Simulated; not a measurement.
PbO₂ (rutile, P4_2/mnm), r²SCAN in a plane-wave PAW code, all energies at zero smearing, with the estimated change up to a 700 eV cutoff added, with one set of potentials and settings (totals compare only within such a set). Cell of 6 atoms (2 Pb, 4 O): -26111.445 eV.

| element | reference phase | E (eV/atom) |
|---|---|---|
| Pb | Fm-3m, 1 atoms in the cell | -11920.8594 |
| O | C2/m, 4 atoms in the cell, spin-polarised | -566.0281 |

Formation energy per atom, worked out: (-26111.445 − 2×(-11920.8594) − 4×(-566.0281))/6 = -0.936 eV/atom (-90 kJ per mol of atoms), at 0 K, without zero-point energy or fitted corrections.

Measured, for comparison: ΔH_f (eV/atom) -0.95 [room temperature; 298 K; as given in arXiv:1811.08952] against -0.94. The calculation is for a static lattice.

Symmetry was held in the r²SCAN relaxation; of distortions, only those at the zone centre were tested. The references are the lowest solids computed at this level, not always the standard phases (solids in place of the gases). Spin–orbit coupling is left out wherever it is not named.

Potentials: the later of the program's two PAW sets.
